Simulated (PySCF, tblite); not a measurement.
# C₂H₄: fragmentation of the cation, EPR parameters

Wanted: fragmentation of the cation, EPR parameters for C₂H₄ (`C=C`).

Computed with tblite 0.8.0 and PySCF 2.14.0 and routines of our own; the level stands in each step. Atoms count from 0.

**What was measured.**

Ethylene is a planar molecule of D₂h symmetry, its two CH₂ groups joined by a σ and a π bond, and the spin–spin couplings map this framework. They were measured by ¹³C NMR on gaseous, doubly enriched ¹³C₂H₄ at room temperature and extrapolated to zero density. The one-bond couplings are ¹J(C,C) = 67.92 ± 0.02 Hz and ¹J(C,H) = 156.03 ± 0.02 Hz, and ²J(C,H) is −2.55 Hz [1]. Between protons the coupling is 2.53 Hz within a CH₂ group, 11.81 Hz cis and 19.18 Hz trans across the double bond, each ± 0.02 Hz [1]. The absolute shieldings of the isolated molecule, referenced to external liquid TMS, are 64.367 ± 0.003 ppm for ¹³C and 25.462 ± 0.002 ppm for ¹H [1].

The molecular symmetry divides the vibrations into infrared-active and infrared-inactive sets. Gas-phase fundamentals quoted from earlier work include the active modes ν₇ (CH₂ wag) at 949.3, ν₁₂ (CH₂ scissoring) at 1443.5, ν₁₁ (CH stretch) at 2988.7 and ν₉ (CH stretch) at 3105.5 cm⁻¹, and the inactive ν₈ at 943 and ν₃ (scissoring) at 1342 cm⁻¹ [4]. Anharmonicity is decisive for the CH stretches, whose harmonic wavenumbers lie higher by roughly 150 cm⁻¹.

Condensed surroundings move these bands unevenly. For ethylene held in a type I clathrate hydrate at 6 K, tentative assignments put ν₇ at 949.54, a component of ν₁₂ at 1434.79, ν₁₁ at 2974.33 and ν₉ at 3090.16 cm⁻¹ [4]. The wag is thus almost unmoved, while the CH stretches fall by 14–15 cm⁻¹. Bands tentatively given to ν₈ (937.25), ν₄ (1023.79), ν₆ (1222.66) and ν₃ (1338.13 cm⁻¹) also appear there [4], presumably because the water cage lowers the symmetry. Ethylene formed by adding hydrogen atoms to C₂H₂ ice at 10 K shows ν₇ at 956 and ν₁₂ at 1437 cm⁻¹ in reflection–absorption spectra [3]; the wag is here about 7 cm⁻¹ above its gas value.

Ethylene gas flowing in argon over activated carbon gave bands at 950, 1420, 2970 and 3129 cm⁻¹ [5]. The first agrees with ν₇. The others lie 19–24 cm⁻¹ from the nearest infrared-active gas-phase fundamentals listed here, possibly because they mark maxima of rotational envelopes, and are doubtful as band origins.

The π electrons give rise to the first strong absorption in the vacuum ultraviolet. At 1 mbar, ethylene gas shows a doublet with peaks at 172.8 and 174.1 nm [6], or 7.1–7.2 eV. The peaks stand on a continuum, and added argon shifts them to the red [6]. They fall where the π→3s Rydberg transition is known to begin, overlapping the broad π→π* band, so neither is a vertical π→π* energy.

Although it has no dipole moment, the neutral molecule binds a positron: resonant annihilation in low-pressure gas gives a binding energy of 20 ± 10 meV, the wide error bar reflecting additional uncertainties in the measurement [2].

Sources

[1] "Gas-Phase Studies of NMR Shielding and Indirect Spin–Spin Coupling in 13C-Enriched Ethane and Ethylene" (2024, doi:10.3390/molecules29184460)
[2] "Effect of chlorination on positron binding to hydrocarbons: experiment and theory" (2021, arXiv:2104.05338)
[3] "Formation of complex molecules in translucent clouds: Acetaldehyde, vinyl alcohol, ketene, and ethanol via nonenergetic processing of C2H2 ice" (2020, arXiv:2002.06971)
[4] "Infrared spectroscopy of clathrate hydrates for planetary science: the ethylene case" (2021, arXiv:2104.07107)
[5] "Ethylene Elimination Using Activated Carbons Obtained from Baru (Dipteryx alata vog.) Waste and Impregnated with Copper Oxide" (2024, doi:10.3390/molecules29122717)
[6] "Absorption spectroscopy of xenon and ethylene-noble gas mixtures at high pressure: Towards Bose-Einstein condensation of vacuum ultraviolet photons" (2016, arXiv:1608.00502)

Compared below:

From NIST CCCBDB values in ase.data.cccbdb_ip, for the gas of C2H4: ionisation energy 10.68 eV (vertical); ionisation energy 10.51 eV (adiabatic).

The runs below are set against these values where they give the same quantity.

## Step 1: The starting structure

6 atoms, charge 0, multiplicity 1; geometry from: start built from the parent or by distance geometry.

## Step 2: Geometry optimisation with GFN2-xTB

The job: settings as JSON, then the geometry in Å.

```
{"job": {"kind": "relax", "xc": "GFN2-xTB", "basis": "xTB"}, "charge": 0, "multiplicity": 1}
C     -0.652200    -0.060700    -0.012400
C      0.647500     0.036200    -0.020200
H     -1.213300     0.851800     0.142200
H     -1.188200    -0.981900    -0.175700
H      1.284900    -0.831700    -0.122800
H      1.127600     0.990200     0.145700
```

The run is started by

```sh
OMP_NUM_THREADS=1 python redox_run.py task.json out
```

One launch serves the whole session: the jobs run in the order shown.

Output:

```text
step      E/eV     max force
  0    -170.61730    1.004
  1    -170.62260    0.940
  2    -170.63184    0.367
  3    -170.63840    0.251
  4    -170.64441    0.347
  5    -170.64641    0.160
  6    -170.64725    0.098
  7    -170.64811    0.148
  8    -170.64884    0.149
  9    -170.64919    0.074
 10    -170.64934    0.047
 11    -170.64947    0.062
 12    -170.64960    0.075
 13    -170.64967    0.042
 14    -170.64969    0.010
```

Relaxation path:

```
step  energy from step 0 (eV)  largest force (eV/Å)
   0                   0.0000                1.0041
   1                  -0.0053                0.9400
   2                  -0.0145                0.3669
   3                  -0.0211                0.2510
   4                  -0.0271                0.3467
   5                  -0.0291                0.1603
   6                  -0.0300                0.0982
   7                  -0.0308                0.1484
   8                  -0.0315                0.1494
   9                  -0.0319                0.0741
  10                  -0.0320                0.0469
  11                  -0.0322                0.0620
  12                  -0.0323                0.0755
  13                  -0.0324                0.0422
  14                  -0.0324                0.0100
```

Distances of close pairs at the start and the end, largest changes first:

```
 bond  before (Å)  after (Å)  change (Å)
C0–C1       1.303      1.316      +0.013
C0–H2       1.082      1.078      -0.004
C1–H4       1.082      1.078      -0.004
C1–H5       1.081      1.078      -0.003
C0–H3       1.078      1.078      -0.000
```

The final coordinates are the input of the step that follows.

## Step 3: Infrared spectrum with GFN2-xTB

The job: settings as JSON, then the geometry in Å.

```
{"job": {"kind": "ir", "xc": "GFN2-xTB", "basis": "xTB"}, "charge": 0, "multiplicity": 1}
C     -0.656034    -0.037077    -0.013468
C      0.657990     0.038346    -0.001563
H     -1.278951     0.831379     0.126291
H     -1.173349    -0.970963    -0.161837
H      1.281457    -0.829644    -0.141361
H      1.175132     0.971940     0.148789
```

Output:

```text
mode    cm-1     km/mol
  1     841.4      3.68
  2     872.3      0.00
  3    1021.6     40.65
  4    1035.5      0.00
  5    1183.6      0.00
  6    1394.2      0.00
  7    1420.1      0.17
  8    1706.0      0.00
  9    3096.2      6.72
 10    3097.1     38.62
 11    3104.3      0.01
 12    3128.9     92.69
ZPE 130.998  H(298)-E 141.512  G(298)-E 76.221 kJ/mol  S 218.99 J/(mol K)
```

Which atoms move in the most intense modes:

```
cm⁻¹  km/mol                               atoms
 841     3.7  H4 24 %, H5 24 %, H3 24 %, H2 24 %
1022    40.6  H3 21 %, H5 21 %, H2 21 %, H4 21 %
1420     0.2  H5 22 %, H4 22 %, H2 22 %, H3 22 %
3096     6.7                    H2 41 %, H3 40 %
3097    38.6                    H4 41 %, H5 40 %
3129    92.7  H5 23 %, H4 23 %, H3 22 %, H2 22 %
```

## Step 4: Relaxing the molecule at PBE0-D3(BJ)/def2-SVP

The job, as its differences from that of step 3:

```diff
@@ -1,2 +1,2 @@
-{"job": {"kind": "ir", "xc": "GFN2-xTB", "basis": "xTB"}, "charge": 0, "multiplicity": 1}
+{"job": {"xc": "PBE0", "basis": "def2-SVP", "d3": "d3bj", "grid": 1, "kind": "geom"}, "charge": 0, "multiplicity": 1}
 C     -0.656034    -0.037077    -0.013468
```

Output:

```text
step   0  E = -78.42641305  max force = 0.010838
step   1  E = -78.42741316  max force = 0.001936
step   2  E = -78.42741634  max force = 0.000111
optimisation converged
```

It took 1.3 s on 1 thread of Arm Neoverse V2, shared host.

Along the way:

```
step  energy from step 0 (eV)  largest force component (eV/Å)
   0                   0.0000                          0.5573
   1                  -0.0272                          0.0996
   2                  -0.0273                          0.0057
```

Close pairs (by a distance rule), those that changed most:

```
 bond  before (Å)  after (Å)  change (Å)
C1–H5       1.078      1.094      +0.017
C1–H4       1.078      1.094      +0.017
C0–H3       1.078      1.094      +0.016
C0–H2       1.078      1.094      +0.016
C0–C1       1.316      1.331      +0.014
```

The end geometry stands in the next job.

```
                         at the end point                  value
  point group (found at 0.08 Å tolerance)                    D2h
rotational constants (GHz, main isotopes)  144.6, 30.040, 24.872
                        dipole moment (D)                   0.00
```

## Step 5: Harmonic vibrations (C2H4): PBE0-D3(BJ)/def2-SVP

The job: settings as JSON, then the geometry in Å.

```
{"job": {"xc": "PBE0", "basis": "def2-SVP", "d3": "d3bj", "grid": 2, "kind": "hessian"}, "charge": 0, "multiplicity": 1}
C     -0.663145    -0.037698    -0.013767
C      0.665256     0.038829    -0.000570
H     -1.291271     0.847252     0.127173
H     -1.182607    -0.988777    -0.165921
H      1.293400    -0.846115    -0.141471
H      1.184698     0.989911     0.151626
```

Output:

```text
coarse grid: 4656 points
cycle   1  E = -78.3995267371  dE = -2.443e-02  |g| = 2.325e-01  |ddm| = 2.238e+00
cycle   2  E = -78.4010179643  dE = -1.491e-03  |g| = 2.258e-01  |ddm| = 4.300e-01
cycle   3  E = -78.4152448101  dE = -1.423e-02  |g| = 3.330e-03  |ddm| = 2.083e-01
cycle   4  E = -78.4152489445  dE = -4.134e-06  |g| = 5.850e-04  |ddm| = 4.969e-03
final grid: 43904 points
cycle   5  E = -78.4274254514  dE = -7.684e-06  |g| = 4.231e-03  |ddm| = 1.247e-02
cycle   6  E = -78.4274257038  dE = -2.524e-07  |g| = 4.161e-03  |ddm| = 7.518e-03
cycle   7  E = -78.4274305281  dE = -4.824e-06  |g| = 3.407e-05  |ddm| = 3.743e-03
cycle   8  E = -78.4274305284  dE = -3.071e-10  |g| = 7.765e-06  |ddm| = 6.135e-05
cycle   9  E = -78.4274305284  dE = -1.543e-11  |g| = 5.882e-07  |ddm| = 1.045e-05
converged SCF energy = -78.4274305284

mode    cm-1
  1     818.6
  2     967.8
  3     975.4
  4    1063.2
  5    1217.6
  6    1362.8
  7    1438.2
  8    1716.4
  9    3149.5
 10    3170.4
 11    3246.2
 12    3268.0
ZPE 133.947  H(298)-E 144.432  G(298)-E 79.077 kJ/mol  S 219.20 J/(mol K)
```

Run time: 9.2 s. Hardware: 1 thread of Arm Neoverse V2, shared host; peak memory 0.63 GiB.

Zero-point energy 133.95 kJ/mol (xTB gave 131.00).

## Step 6: Optimising the geometry at PBE0-D3(BJ)/def2-SVP

This step treats C2H4+ (doublet), labelled `[CH2][CH2+]` (the label fixes atoms and charge, not where charge and spin sit).

The job: settings as JSON, then the geometry in Å.

```
{"job": {"xc": "PBE0", "basis": "def2-SVP", "d3": "d3bj", "grid": 1, "kind": "geom"}, "charge": 1, "multiplicity": 2}
C     -0.650805    -0.034604    -0.020760
C      0.654040     0.039389    -0.006925
H     -1.331404     0.744208     0.344816
H     -1.226268    -0.887434    -0.401923
H      1.330093    -0.818766     0.093240
H      1.236920     0.964590    -0.094526
```

Output:

```text
step   0  E = -78.04241950  max force = 0.084698
step   1  E = -78.04753934  max force = 0.021385
step   2  E = -78.05014603  max force = 0.002099
step   3  E = -78.05032500  max force = 0.003309
step   4  E = -78.05035894  max force = 0.001288
step   5  E = -78.05036163  max force = 0.000102
optimisation converged
```

It took 4.1 s on 1 thread of Arm Neoverse V2, shared host.

Along the way:

```
step  energy from step 0 (eV)  largest force component (eV/Å)
   0                   0.0000                          4.3553
   1                  -0.1393                          1.0997
   2                  -0.2102                          0.1079
   3                  -0.2151                          0.1702
   4                  -0.2160                          0.0662
   5                  -0.2161                          0.0052
```

Close pairs (by a distance rule), those that changed most:

```
 bond  before (Å)  after (Å)  change (Å)
C0–C1       1.307      1.391      +0.084
C0–H2       1.097      1.102      +0.005
C1–H5       1.097      1.102      +0.005
C1–H4       1.097      1.102      +0.005
C0–H3       1.097      1.102      +0.005
```

The end geometry stands in the next job.

```
                         at the end point                  value
  point group (found at 0.08 Å tolerance)                     D2
rotational constants (GHz, main isotopes)  141.2, 27.610, 23.569
                                     ⟨S²⟩                  0.755
```

## Step 7: Harmonic vibrations (C2H4+ (doublet), [CH2][CH2+]): PBE0-D3(BJ)/def2-SVP

The job: settings as JSON, then the geometry in Å.

```
{"job": {"xc": "PBE0", "basis": "def2-SVP", "d3": "d3bj", "grid": 2, "kind": "hessian"}, "charge": 1, "multiplicity": 2}
C     -0.692562    -0.038658    -0.021717
C      0.696469     0.041096    -0.007143
H     -1.315837     0.789835     0.351288
H     -1.209169    -0.932810    -0.405884
H      1.319362    -0.863365     0.081975
H      1.213520     1.010951    -0.084894
```

Output:

```text
coarse grid: 4656 points
cycle   1  E = -78.0232970806  dE =  2.613e-01  |g| = 1.384e-01  |ddm| = 1.549e+00
cycle   2  E = -78.0323784336  dE = -9.081e-03  |g| = 1.028e-01  |ddm| = 2.854e-01
cycle   3  E = -78.0384911909  dE = -6.113e-03  |g| = 1.059e-02  |ddm| = 1.010e-01
cycle   4  E = -78.0385885035  dE = -9.731e-05  |g| = 2.176e-03  |ddm| = 1.694e-02
cycle   5  E = -78.0385968402  dE = -8.337e-06  |g| = 7.976e-04  |ddm| = 4.337e-03
final grid: 43904 points
cycle   6  E = -78.0503658157  dE = -8.768e-06  |g| = 2.157e-03  |ddm| = 6.913e-03
cycle   7  E = -78.0503667998  dE = -9.841e-07  |g| = 1.771e-03  |ddm| = 3.583e-03
cycle   8  E = -78.0503686025  dE = -1.803e-06  |g| = 8.416e-05  |ddm| = 1.626e-03
cycle   9  E = -78.0503686122  dE = -9.710e-09  |g| = 3.677e-05  |ddm| = 1.436e-04
cycle  10  E = -78.0503686144  dE = -2.243e-09  |g| = 2.677e-05  |ddm| = 9.189e-05
cycle  11  E = -78.0503686149  dE = -4.965e-10  |g| = 5.404e-06  |ddm| = 3.108e-05
cycle  12  E = -78.0503686150  dE = -4.530e-11  |g| = 9.528e-07  |ddm| = 1.133e-05
converged SCF energy = -78.0503686150

mode    cm-1
  1     613.9
  2     772.4
  3     866.0
  4    1056.6
  5    1177.5
  6    1278.5
  7    1390.1
  8    1505.8
  9    3108.8
 10    3109.9
 11    3221.7
 12    3236.3
ZPE 127.628  H(298)-E 138.524  G(298)-E 70.697 kJ/mol  S 227.49 J/(mol K)
```

Run time: 18 s. Hardware: 1 thread of Arm Neoverse V2, shared host; peak memory 0.7 GiB.

Zero-point energy 127.63 kJ/mol (xTB gave 116.18).

## Step 8: Single point (C2H4): wB97X-D3(BJ)/def2-TZVP

Geometry: PBE0-D3(BJ)/def2-SVP.

The job: settings as JSON, then the geometry in Å.

```
{"job": {"kind": "sp", "xc": "wB97X", "basis": "def2-TZVP", "d3": "d3bj", "grid": 2}, "charge": 0, "multiplicity": 1}
C     -0.663145    -0.037698    -0.013767
C      0.665256     0.038829    -0.000570
H     -1.291271     0.847252     0.127173
H     -1.182607    -0.988777    -0.165921
H      1.293400    -0.846115    -0.141471
H      1.184698     0.989911     0.151626
```

Output:

```text
coarse grid: 4656 points
cycle   1  E = -78.6570321407  dE =  1.563e-02  |g| = 1.566e-01  |ddm| = 1.549e+00
cycle   2  E = -78.6630834252  dE = -6.051e-03  |g| = 7.389e-02  |ddm| = 1.467e-01
cycle   3  E = -78.6643931586  dE = -1.310e-03  |g| = 1.687e-02  |ddm| = 5.523e-02
cycle   4  E = -78.6644871111  dE = -9.395e-05  |g| = 1.856e-03  |ddm| = 1.758e-02
cycle   5  E = -78.6644890771  dE = -1.966e-06  |g| = 3.805e-04  |ddm| = 3.541e-03
final grid: 43904 points
cycle   6  E = -78.6578944883  dE = -1.422e-05  |g| = 1.601e-03  |ddm| = 1.345e-02
cycle   7  E = -78.6578949358  dE = -4.476e-07  |g| = 9.134e-04  |ddm| = 1.899e-03
cycle   8  E = -78.6578951274  dE = -1.916e-07  |g| = 9.228e-05  |ddm| = 5.563e-04
cycle   9  E = -78.6578951308  dE = -3.410e-09  |g| = 1.355e-05  |ddm| = 1.838e-04
converged SCF energy = -78.6578951308
```

Wall time 0.81 s (1 thread of Arm Neoverse V2, shared host).

## Step 9: Single point (C2H4+ (doublet)): wB97X-D3(BJ)/def2-TZVP

Geometry: PBE0-D3(BJ)/def2-SVP, that of another charge or spin state.

The job: settings as JSON, then the geometry in Å.

```
{"job": {"kind": "sp", "xc": "wB97X", "basis": "def2-TZVP", "d3": "d3bj", "grid": 2}, "charge": 1, "multiplicity": 2}
C     -0.663145    -0.037698    -0.013767
C      0.665256     0.038829    -0.000570
H     -1.291271     0.847252     0.127173
H     -1.182607    -0.988777    -0.165921
H      1.293400    -0.846115    -0.141471
H      1.184698     0.989911     0.151626
```

Output:

```text
final grid: 43904 points
cycle   1  E = -78.2583197808  dE = -3.846e-02  |g| = 1.602e-01  |ddm| = 2.869e-01
cycle   2  E = -78.2668510220  dE = -8.531e-03  |g| = 7.986e-02  |ddm| = 1.417e-01
cycle   3  E = -78.2698551859  dE = -3.004e-03  |g| = 2.938e-03  |ddm| = 4.783e-02
cycle   4  E = -78.2698644173  dE = -9.231e-06  |g| = 6.340e-04  |ddm| = 7.552e-03
cycle   5  E = -78.2698650455  dE = -6.282e-07  |g| = 1.580e-04  |ddm| = 1.187e-03
cycle   6  E = -78.2698650848  dE = -3.928e-08  |g| = 2.542e-05  |ddm| = 3.505e-04
cycle   7  E = -78.2698650857  dE = -9.263e-10  |g| = 4.760e-06  |ddm| = 4.985e-05
converged SCF energy = -78.2698650857
```

Run time: 1.5 s. Hardware: 1 thread of Arm Neoverse V2, shared host.

## Step 10: Single point (C₂H₄): wB97X-D3(BJ)/def2-TZVP

Geometry: PBE0-D3(BJ)/def2-SVP, that of another charge or spin state.

The job: settings as JSON, then the geometry in Å.

```
{"job": {"kind": "sp", "xc": "wB97X", "basis": "def2-TZVP", "d3": "d3bj", "grid": 2}, "charge": 0, "multiplicity": 1}
C     -0.692562    -0.038658    -0.021717
C      0.696469     0.041096    -0.007143
H     -1.315837     0.789835     0.351288
H     -1.209169    -0.932810    -0.405884
H      1.319362    -0.863365     0.081975
H      1.213520     1.010951    -0.084894
```

Output:

```text
coarse grid: 4656 points
cycle   1  E = -78.6375630916  dE = -7.919e-02  |g| = 1.339e-01  |ddm| = 1.537e+00
cycle   2  E = -78.6429964481  dE = -5.433e-03  |g| = 5.252e-02  |ddm| = 1.319e-01
cycle   3  E = -78.6436877837  dE = -6.913e-04  |g| = 1.792e-02  |ddm| = 4.542e-02
cycle   4  E = -78.6437905288  dE = -1.027e-04  |g| = 2.040e-03  |ddm| = 1.694e-02
cycle   5  E = -78.6437929409  dE = -2.412e-06  |g| = 4.275e-04  |ddm| = 3.821e-03
final grid: 43904 points
cycle   6  E = -78.6370643115  dE = -1.389e-05  |g| = 1.598e-03  |ddm| = 1.189e-02
cycle   7  E = -78.6370647749  dE = -4.634e-07  |g| = 9.147e-04  |ddm| = 1.729e-03
cycle   8  E = -78.6370649703  dE = -1.954e-07  |g| = 9.132e-05  |ddm| = 5.569e-04
cycle   9  E = -78.6370649740  dE = -3.700e-09  |g| = 1.385e-05  |ddm| = 1.588e-04
converged SCF energy = -78.6370649740
```

It took 0.77 s on 1 thread of Arm Neoverse V2, shared host.

## Step 11: Single point (C2H4+ (doublet), [CH2][CH2+]): wB97X-D3(BJ)/def2-TZVP

Geometry: PBE0-D3(BJ)/def2-SVP.

The job: settings as JSON, then the geometry in Å.

```
{"job": {"kind": "sp", "xc": "wB97X", "basis": "def2-TZVP", "d3": "d3bj", "grid": 2}, "charge": 1, "multiplicity": 2}
C     -0.692562    -0.038658    -0.021717
C      0.696469     0.041096    -0.007143
H     -1.315837     0.789835     0.351288
H     -1.209169    -0.932810    -0.405884
H      1.319362    -0.863365     0.081975
H      1.213520     1.010951    -0.084894
```

Output:

```text
final grid: 43904 points
cycle   1  E = -78.2671469089  dE = -3.437e-02  |g| = 1.481e-01  |ddm| = 2.708e-01
cycle   2  E = -78.2746394339  dE = -7.493e-03  |g| = 7.426e-02  |ddm| = 1.298e-01
cycle   3  E = -78.2772908769  dE = -2.651e-03  |g| = 3.662e-03  |ddm| = 4.423e-02
cycle   4  E = -78.2773128217  dE = -2.194e-05  |g| = 9.526e-04  |ddm| = 7.472e-03
cycle   5  E = -78.2773149722  dE = -2.151e-06  |g| = 2.390e-04  |ddm| = 1.650e-03
cycle   6  E = -78.2773151226  dE = -1.504e-07  |g| = 8.328e-05  |ddm| = 4.893e-04
cycle   7  E = -78.2773151476  dE = -2.493e-08  |g| = 3.952e-05  |ddm| = 1.538e-04
cycle   8  E = -78.2773151559  dE = -8.366e-09  |g| = 1.299e-05  |ddm| = 1.108e-04
converged SCF energy = -78.2773151559
```

It took 1.7 s on 1 thread of Arm Neoverse V2, shared host.

[end of part 1 of 3]
